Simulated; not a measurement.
Task: YN (rock salt, space group No. 225) is relaxed with the unnamed program at the PBE level (PAW). What lattice parameters of the conventional cell result?

Result: a = 4.906 Å.

Task: Is it a metal or does it have a gap at this level?

Result: A gap of 0.21 eV, indirect.

Measured, for comparison: a (Å) 4.877 [temperature not stated; as given in G. Soto, M.G. Moreno-Armenta, A. Reyes-Serrato, Computational Materials Science (2007), arXiv:cond-mat/0703568] against 4.906. The calculation is for a static lattice.

Space group Fm-3m (rock salt). The PBE relaxation kept the symmetry of its start. The run is not spin-polarised. Scalar-relativistic: spin–orbit coupling is off unless named, which matters more the heavier the elements.

Potentials: the later of the program's two PAW sets.
